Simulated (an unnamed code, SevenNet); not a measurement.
# How well does each level of theory give the elastic constant C44 of B20 (FeSi-type) FeSi?

Reference value: 125 GPa (measured, temperature not stated, no zero-point or thermal correction; as tabulated in S\"ule et al. (2014), arXiv:1401.1310).

```csv
level (code),value (GPa),cell (Å³/atom)
SevenNet-l3i5,88.7,11.01
LDA (unnamed code),171,10.42
PBE (unnamed code),155,11.00
HSE06 (unnamed code),199,10.51
PBE0 (unnamed code),?,10.50
```

Problem. Fill in the missing entries.

Solution. 
- PBE0 (unnamed code), value (GPa): 202

Differences against the reference: SevenNet-l3i5 -29 %, LDA +37 %, PBE +24 %, HSE06 +59 %, PBE0 +62 %.

The reference's temperature isn't stated, so close values are not ranked against it. Off by more than 25 %, or 35 % on the side where a correction would as a rule narrow the miss (bounds picked here): PBE0 (+62 %), HSE06 (+59 %), LDA (+37 %), SevenNet-l3i5 (-29 %).

The measured value isn't corrected to a static lattice, so vibrations enter the comparison. A static lattice is as a rule stiffer than a warm one, by over a tenth in soft solids. The crystal itself was run without spin with LDA, PBE, HSE06, PBE0; a magnetic state was not tried in these runs. Each level is taken at its own relaxed cell. K meshes differ between the levels. The unnamed code's density-functional and Hartree–Fock values are scalar-relativistic unless marked +SOC, with PAW data made under PBE.

Machine-learned potentials (SevenNet-l3i5) are trained on DFT data: a solid inside that data is no test of them.

Differences are worked out from the printed values.
